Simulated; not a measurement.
Results of r²SCAN0 (plane waves, PAW) for rock-salt SrS.

Run with plane-wave cutoff 520 eV, 8×8×8 k mesh, Fermi–Dirac smearing 0.01 eV, scalar-relativistic PAW data made under PBE.

Computed at the level's own relaxed cell.

Task: Give the computed smallest direct gap on the k points sampled, volume per atom, Γ–Γ gap and pressure derivative B′ of the bulk modulus.

Result: 
* **smallest direct gap on the k points sampled**: 4.95 eV
* **volume per atom**: 27.43 Å³/atom
* **Γ–Γ gap**: 5.76 eV
* **pressure derivative B′ of the bulk modulus**: 4.3

Measured, for comparison: equilibrium volume per atom 27.32 Å³/atom (temperature not stated, no zero-point or thermal correction; as tabulated in Roshan et al. (2021), arXiv:2110.13857). Computed (rounded) less measured: equilibrium volume per atom +0.4 %.

Spin–orbit coupling is not included.

Computed values are for the static lattice.

Cost on a shared machine: very roughly 15 core-minutes.
